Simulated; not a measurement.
# MgBH2 (doublet): PBE, BLYP, r2SCAN, B97M-V, PBE0, B3LYP, wB97M-V, B2PLYP over vertical spin and charge gaps, def2-QZVPP, part 2 of 3

Gaussian basis; def2-QZVPP, all electrons in the functionals, frozen cores in the correlation of double hybrids and RPA. The steps go on from the part before.

### Step 14. B97M-V, charge 0, doublet

Input file in.yaml:

```yaml
crystal:
  periodic: [false, false, false]
  atoms:
    - {symbol: B, position_ang: [0.000000, 0.000000, 1.225360]}
    - {symbol: Mg, position_ang: [0.000000, 0.000000, -0.971197]}
    - {symbol: H, position_ang: [0.000000, 0.000000, 2.420230]}
    - {symbol: H, position_ang: [0.000000, 0.000000, -2.674394]}
basis:
  gaussian: {orbitals: "def2-QZVPP.json"}
magnetization: {spin_polarized: true, initial_magnetization: 1}
hamiltonian: {xc: {name: B97M-V}}
```

Run with:

```
$ dft run in.yaml --threads 1 --pin off --events-out ev --progress --plain --max-ram 2393MiB
```

The log of the run (excerpt; [...] marks lines left out):

```text
Functional definition: B97M-V
  name "B97M-V"
  cite "Mardirossian & Head-Gordon, J. Chem. Phys. 142, 074111 (2015) doi:10.1063/1.4907719"
  cite "Becke, J. Chem. Phys. 107, 8554 (1997) doi:10.1063/1.475007"
  cite "Vydrov & Van Voorhis, J. Chem. Phys. 133, 244103 (2010) doi:10.1063/1.3521275"
  # Of w^i u^j: cxij and so on, Table III.
[...]
  gx(w, u) = cx00 + cx01*u + cx02*u^2 + (cx10 + cx11*u)*w
[...]
  gos(w, u) = cos00 + cos01*u + cos03*u^3 + cos10*w + cos32*w^3*u^2
[...]
      + integral(e_c_pw_mod_opposite_spin*gos(b97_w_opposite, b97_u_opposite)) + vv10(b, c)
697 factors; their error is unknown
[...]
mean field -6149.24535251 eV, -225.9805985964 hartree, gradient 5.8e-5 eV, S^2 0.754601; 2 other end points of the search recorded, 0 dependent functions left out
reference -6149.24543270 eV, -225.9806015433 hartree; 10, 9 occupied and 170, 171 virtual orbitals, 697 factors
Total energy: -6149.24543270 eV, -225.9806015433 hartree
```

Run time: 18 s. Hardware: 1 thread of Arm Neoverse V1, shared host; peak memory 0.36 GiB.

From the report: ⟨S²⟩ of the determinant 0.755 (pure doublet: 0.75).

### Step 15. B97M-V, charge 0, quartet

in.yaml, as its differences from that of step 14:

```diff
@@ -9,3 +9,3 @@
   gaussian: {orbitals: "def2-QZVPP.json"}
-magnetization: {spin_polarized: true, initial_magnetization: 1}
+magnetization: {spin_polarized: true, initial_magnetization: 3}
 hamiltonian: {xc: {name: B97M-V}}
```

Same command.

The log of the run (excerpt; [...] marks lines left out):

```text
Functional definition: B97M-V
  name "B97M-V"
  cite "Mardirossian & Head-Gordon, J. Chem. Phys. 142, 074111 (2015) doi:10.1063/1.4907719"
  cite "Becke, J. Chem. Phys. 107, 8554 (1997) doi:10.1063/1.475007"
  cite "Vydrov & Van Voorhis, J. Chem. Phys. 133, 244103 (2010) doi:10.1063/1.3521275"
  # Of w^i u^j: cxij and so on, Table III.
[...]
  gx(w, u) = cx00 + cx01*u + cx02*u^2 + (cx10 + cx11*u)*w
[...]
  gos(w, u) = cos00 + cos01*u + cos03*u^3 + cos10*w + cos32*w^3*u^2
[...]
      + integral(e_c_pw_mod_opposite_spin*gos(b97_w_opposite, b97_u_opposite)) + vv10(b, c)
697 factors; their error is unknown
[...]
mean field -6146.97460682 eV, -225.8971502317 hartree, gradient 8.8e-5 eV, S^2 3.757339; 0 other end points of the search recorded, 0 dependent functions left out
reference -6146.97469038 eV, -225.8971533022 hartree; 11, 8 occupied and 169, 172 virtual orbitals, 697 factors
Total energy: -6146.97469038 eV, -225.8971533022 hartree
```

Run time: 13 s. Hardware: 1 thread of Arm Neoverse V1, shared host; peak memory 0.28 GiB.

From the report: ⟨S²⟩ of the determinant 3.757 (pure quartet: 3.75).

From charge 0, doublet: +2.271 eV.

### Step 16. B97M-V, charge 1, singlet

in.yaml, as its differences from that of step 15:

```diff
@@ -9,3 +9,3 @@
   gaussian: {orbitals: "def2-QZVPP.json"}
-magnetization: {spin_polarized: true, initial_magnetization: 3}
+total_charge: 1
 hamiltonian: {xc: {name: B97M-V}}
```

The command is unchanged.

The log of the run (excerpt; [...] marks lines left out):

```text
Functional definition: B97M-V
  name "B97M-V"
  cite "Mardirossian & Head-Gordon, J. Chem. Phys. 142, 074111 (2015) doi:10.1063/1.4907719"
  cite "Becke, J. Chem. Phys. 107, 8554 (1997) doi:10.1063/1.475007"
  cite "Vydrov & Van Voorhis, J. Chem. Phys. 133, 244103 (2010) doi:10.1063/1.3521275"
  # Of w^i u^j: cxij and so on, Table III.
[...]
  gx(w, u) = cx00 + cx01*u + cx02*u^2 + (cx10 + cx11*u)*w
[...]
  gos(w, u) = cos00 + cos01*u + cos03*u^3 + cos10*w + cos32*w^3*u^2
[...]
      + integral(e_c_pw_mod_opposite_spin*gos(b97_w_opposite, b97_u_opposite)) + vv10(b, c)
697 factors; their error is unknown
[...]
mean field -6141.81641322 eV, -225.7075901133 hartree, gradient 8.8e-5 eV, S^2 0.000000; 0 other end points of the search recorded, 0 dependent functions left out
reference -6141.81647693 eV, -225.7075924544 hartree; 9, 9 occupied and 171, 171 virtual orbitals, 697 factors
Total energy: -6141.81647693 eV, -225.7075924544 hartree
```

Run time: 9.5 s. Hardware: 1 thread of Arm Neoverse V1, shared host.

From charge 0, doublet: +7.429 eV.

### Step 17. B97M-V, charge 1, triplet

in.yaml, as its differences from that of step 16:

```diff
@@ -10,2 +10,3 @@
 total_charge: 1
+magnetization: {spin_polarized: true, initial_magnetization: 2}
 hamiltonian: {xc: {name: B97M-V}}
```

Same command.

The log of the run (excerpt; [...] marks lines left out):

```text
Functional definition: B97M-V
  name "B97M-V"
  cite "Mardirossian & Head-Gordon, J. Chem. Phys. 142, 074111 (2015) doi:10.1063/1.4907719"
  cite "Becke, J. Chem. Phys. 107, 8554 (1997) doi:10.1063/1.475007"
  cite "Vydrov & Van Voorhis, J. Chem. Phys. 133, 244103 (2010) doi:10.1063/1.3521275"
  # Of w^i u^j: cxij and so on, Table III.
[...]
  gx(w, u) = cx00 + cx01*u + cx02*u^2 + (cx10 + cx11*u)*w
[...]
  gos(w, u) = cos00 + cos01*u + cos03*u^3 + cos10*w + cos32*w^3*u^2
[...]
      + integral(e_c_pw_mod_opposite_spin*gos(b97_w_opposite, b97_u_opposite)) + vv10(b, c)
697 factors; their error is unknown
[...]
mean field -6139.77846068 eV, -225.6326967387 hartree, gradient 7.6e-5 eV, S^2 2.014011; 2 other end points of the search recorded, 0 dependent functions left out
reference -6139.77853121 eV, -225.6326993305 hartree; 10, 8 occupied and 170, 172 virtual orbitals, 697 factors
Total energy: -6139.77853121 eV, -225.6326993305 hartree
```

It took 23 s on 1 thread of Arm Neoverse V1, shared host; peak memory 0.41 GiB.

From the report: ⟨S²⟩ of the determinant 2.014 (pure triplet: 2.00).

From charge 0, doublet: +9.467 eV.

### Step 18. PBE0, charge 0, doublet

in.yaml, as its differences from that of step 17:

```diff
@@ -9,4 +9,4 @@
   gaussian: {orbitals: "def2-QZVPP.json"}
-total_charge: 1
-magnetization: {spin_polarized: true, initial_magnetization: 2}
-hamiltonian: {xc: {name: B97M-V}}
+magnetization: {spin_polarized: true, initial_magnetization: 1}
+hamiltonian: {xc: {name: PBE0}}
+output: {orbitals: {seedname: orbitals}}
```

The command is unchanged.

The log of the run (excerpt; [...] marks lines left out):

```text
Functional definition: PBE0
  name "PBE0"
  cite "Adamo & Barone, J. Chem. Phys. 110, 6158 (1999) doi:10.1063/1.478522"
  cite "Perdew, Burke & Ernzerhof, Phys. Rev. Lett. 77, 3865 (1996) doi:10.1103/PhysRevLett.77.3865"
  parent pbe
[...]
697 factors; their error is unknown
[...]
mean field -6145.97284936 eV, -225.8603363238 hartree, gradient 4.0e-5 eV, S^2 0.755207; 1 other end points of the search recorded, 0 dependent functions left out
reference -6145.97289019 eV, -225.8603378245 hartree; 10, 9 occupied and 170, 171 virtual orbitals, 697 factors
Total energy: -6145.97289019 eV, -225.8603378245 hartree
```

Run time: 4.7 s. Hardware: 1 thread of Arm Neoverse V1, shared host; peak memory 0.28 GiB.

From the report: ⟨S²⟩ of the determinant 0.755 (pure doublet: 0.75).

### Step 19. PBE0, charge 0, quartet

in.yaml, as its differences from that of step 18:

```diff
@@ -9,3 +9,3 @@
   gaussian: {orbitals: "def2-QZVPP.json"}
-magnetization: {spin_polarized: true, initial_magnetization: 1}
+magnetization: {spin_polarized: true, initial_magnetization: 3}
 hamiltonian: {xc: {name: PBE0}}
```

The command is unchanged.

The log of the run (excerpt; [...] marks lines left out):

```text
Functional definition: PBE0
  name "PBE0"
  cite "Adamo & Barone, J. Chem. Phys. 110, 6158 (1999) doi:10.1063/1.478522"
  cite "Perdew, Burke & Ernzerhof, Phys. Rev. Lett. 77, 3865 (1996) doi:10.1103/PhysRevLett.77.3865"
  parent pbe
[...]
697 factors; their error is unknown
[...]
mean field -6143.81471266 eV, -225.7810262631 hartree, gradient 1.0e-5 eV, S^2 3.756867; 0 other end points of the search recorded, 0 dependent functions left out
reference -6143.81475479 eV, -225.7810278113 hartree; 11, 8 occupied and 169, 172 virtual orbitals, 697 factors
Total energy: -6143.81475479 eV, -225.7810278113 hartree
```

Wall time 4.4 s (1 thread of Arm Neoverse V1, shared host); peak memory 0.28 GiB.

From the report: ⟨S²⟩ of the determinant 3.757 (pure quartet: 3.75).

From charge 0, doublet: +2.158 eV.

### Step 20. PBE0, charge 1, singlet

in.yaml, as its differences from that of step 19:

```diff
@@ -9,3 +9,3 @@
   gaussian: {orbitals: "def2-QZVPP.json"}
-magnetization: {spin_polarized: true, initial_magnetization: 3}
+total_charge: 1
 hamiltonian: {xc: {name: PBE0}}
```

Same command.

The log of the run (excerpt; [...] marks lines left out):

```text
Functional definition: PBE0
  name "PBE0"
  cite "Adamo & Barone, J. Chem. Phys. 110, 6158 (1999) doi:10.1063/1.478522"
  cite "Perdew, Burke & Ernzerhof, Phys. Rev. Lett. 77, 3865 (1996) doi:10.1103/PhysRevLett.77.3865"
  parent pbe
[...]
697 factors; their error is unknown
[...]
mean field -6138.57270290 eV, -225.5883859575 hartree, gradient 4.7e-5 eV, S^2 0.000000; 0 other end points of the search recorded, 0 dependent functions left out
reference -6138.57273496 eV, -225.5883871357 hartree; 9, 9 occupied and 171, 171 virtual orbitals, 697 factors
Total energy: -6138.57273496 eV, -225.5883871357 hartree
```

It took 2.5 s on 1 thread of Arm Neoverse V1, shared host.

From charge 0, doublet: +7.400 eV.

### Step 21. PBE0, charge 1, triplet

in.yaml, as its differences from that of step 20:

```diff
@@ -10,2 +10,3 @@
 total_charge: 1
+magnetization: {spin_polarized: true, initial_magnetization: 2}
 hamiltonian: {xc: {name: PBE0}}
```

Same command.

The log of the run (excerpt; [...] marks lines left out):

```text
Functional definition: PBE0
  name "PBE0"
  cite "Adamo & Barone, J. Chem. Phys. 110, 6158 (1999) doi:10.1063/1.478522"
  cite "Perdew, Burke & Ernzerhof, Phys. Rev. Lett. 77, 3865 (1996) doi:10.1103/PhysRevLett.77.3865"
  parent pbe
[...]
697 factors; their error is unknown
[...]
mean field -6136.60303200 eV, -225.5160018871 hartree, gradient 4.0e-5 eV, S^2 2.031122; 0 other end points of the search recorded, 0 dependent functions left out
reference -6136.60306748 eV, -225.5160031908 hartree; 10, 8 occupied and 170, 172 virtual orbitals, 697 factors
Total energy: -6136.60306748 eV, -225.5160031908 hartree
```

Run time: 5.5 s. Hardware: 1 thread of Arm Neoverse V1, shared host; peak memory 0.28 GiB.

From the report: ⟨S²⟩ of the determinant 2.031 (pure triplet: 2.00).

From charge 0, doublet: +9.370 eV.

### Step 22. B3LYP, charge 0, doublet

in.yaml, as its differences from that of step 21:

```diff
@@ -9,5 +9,3 @@
   gaussian: {orbitals: "def2-QZVPP.json"}
-total_charge: 1
-magnetization: {spin_polarized: true, initial_magnetization: 2}
-hamiltonian: {xc: {name: PBE0}}
-output: {orbitals: {seedname: orbitals}}
+magnetization: {spin_polarized: true, initial_magnetization: 1}
+hamiltonian: {xc: {name: B3LYP}}
```

The command is unchanged.

The log of the run (excerpt; [...] marks lines left out):

```text
Functional definition: B3LYP
  name "B3LYP"
  cite "Stephens, Devlin, Chabalowski & Frisch, J. Phys. Chem. 98, 11623 (1994) doi:10.1021/j100096a001"
  cite "Becke, Phys. Rev. A 38, 3098 (1988) doi:10.1103/PhysRevA.38.3098"
  cite "Lee, Yang & Parr, Phys. Rev. B 37, 785 (1988) doi:10.1103/PhysRevB.37.785"
  cite "Vosko, Wilk & Nusair, Can. J. Phys. 58, 1200 (1980) doi:10.1139/p80-159"
[...]
697 factors; their error is unknown
[...]
mean field -6150.85220678 eV, -226.0396494019 hartree, gradient 4.6e-5 eV, S^2 0.753872; 0 other end points of the search recorded, 0 dependent functions left out
reference -6150.85245436 eV, -226.0396585001 hartree; 10, 9 occupied and 170, 171 virtual orbitals, 697 factors
Total energy: -6150.85245436 eV, -226.0396585001 hartree
```

Wall time 5.5 s (1 thread of Arm Neoverse V1, shared host); peak memory 0.28 GiB.

From the report: ⟨S²⟩ of the determinant 0.754 (pure doublet: 0.75).

### Step 23. B3LYP, charge 0, quartet

in.yaml, as its differences from that of step 22:

```diff
@@ -9,3 +9,3 @@
   gaussian: {orbitals: "def2-QZVPP.json"}
-magnetization: {spin_polarized: true, initial_magnetization: 1}
+magnetization: {spin_polarized: true, initial_magnetization: 3}
 hamiltonian: {xc: {name: B3LYP}}
```

The command is unchanged.

The log of the run (excerpt; [...] marks lines left out):

```text
Functional definition: B3LYP
  name "B3LYP"
  cite "Stephens, Devlin, Chabalowski & Frisch, J. Phys. Chem. 98, 11623 (1994) doi:10.1021/j100096a001"
  cite "Becke, Phys. Rev. A 38, 3098 (1988) doi:10.1103/PhysRevA.38.3098"
  cite "Lee, Yang & Parr, Phys. Rev. B 37, 785 (1988) doi:10.1103/PhysRevB.37.785"
  cite "Vosko, Wilk & Nusair, Can. J. Phys. 58, 1200 (1980) doi:10.1139/p80-159"
[...]
697 factors; their error is unknown
[...]
mean field -6148.42217092 eV, -225.9503472312 hartree, gradient 4.0e-5 eV, S^2 3.758259; 0 other end points of the search recorded, 0 dependent functions left out
reference -6148.42241301 eV, -225.9503561279 hartree; 11, 8 occupied and 169, 172 virtual orbitals, 697 factors
Total energy: -6148.42241301 eV, -225.9503561279 hartree
```

Run time: 5.5 s. Hardware: 1 thread of Arm Neoverse V1, shared host; peak memory 0.28 GiB.

From the report: ⟨S²⟩ of the determinant 3.758 (pure quartet: 3.75).

From charge 0, doublet: +2.430 eV.

### Step 24. B3LYP, charge 1, singlet

in.yaml, as its differences from that of step 23:

```diff
@@ -9,3 +9,3 @@
   gaussian: {orbitals: "def2-QZVPP.json"}
-magnetization: {spin_polarized: true, initial_magnetization: 3}
+total_charge: 1
 hamiltonian: {xc: {name: B3LYP}}
```

Launched as before.

The log of the run (excerpt; [...] marks lines left out):

```text
Functional definition: B3LYP
  name "B3LYP"
  cite "Stephens, Devlin, Chabalowski & Frisch, J. Phys. Chem. 98, 11623 (1994) doi:10.1021/j100096a001"
  cite "Becke, Phys. Rev. A 38, 3098 (1988) doi:10.1103/PhysRevA.38.3098"
  cite "Lee, Yang & Parr, Phys. Rev. B 37, 785 (1988) doi:10.1103/PhysRevB.37.785"
  cite "Vosko, Wilk & Nusair, Can. J. Phys. 58, 1200 (1980) doi:10.1139/p80-159"
[...]
697 factors; their error is unknown
[...]
mean field -6143.49656407 eV, -225.7693345182 hartree, gradient 8.4e-6 eV, S^2 0.000000; 0 other end points of the search recorded, 0 dependent functions left out
reference -6143.49679908 eV, -225.7693431546 hartree; 9, 9 occupied and 171, 171 virtual orbitals, 697 factors
Total energy: -6143.49679908 eV, -225.7693431546 hartree
```

Wall time 2.8 s (1 thread of Arm Neoverse V1, shared host).

From charge 0, doublet: +7.356 eV.

### Step 25. B3LYP, charge 1, triplet

in.yaml, as its differences from that of step 24:

```diff
@@ -10,2 +10,3 @@
 total_charge: 1
+magnetization: {spin_polarized: true, initial_magnetization: 2}
 hamiltonian: {xc: {name: B3LYP}}
```

The command is unchanged.

The log of the run (excerpt; [...] marks lines left out):

```text
Functional definition: B3LYP
  name "B3LYP"
  cite "Stephens, Devlin, Chabalowski & Frisch, J. Phys. Chem. 98, 11623 (1994) doi:10.1021/j100096a001"
  cite "Becke, Phys. Rev. A 38, 3098 (1988) doi:10.1103/PhysRevA.38.3098"
  cite "Lee, Yang & Parr, Phys. Rev. B 37, 785 (1988) doi:10.1103/PhysRevB.37.785"
  cite "Vosko, Wilk & Nusair, Can. J. Phys. 58, 1200 (1980) doi:10.1139/p80-159"
[...]
697 factors; their error is unknown
[...]
mean field -6141.43162674 eV, -225.6934494710 hartree, gradient 5.6e-5 eV, S^2 2.026981; 0 other end points of the search recorded, 0 dependent functions left out
reference -6141.43186192 eV, -225.6934581136 hartree; 10, 8 occupied and 170, 172 virtual orbitals, 697 factors
Total energy: -6141.43186192 eV, -225.6934581136 hartree
```

Wall time 5.5 s (1 thread of Arm Neoverse V1, shared host); peak memory 0.28 GiB.

From the report: ⟨S²⟩ of the determinant 2.027 (pure triplet: 2.00).

From charge 0, doublet: +9.421 eV.

(Part 2 of 3 ends here.)
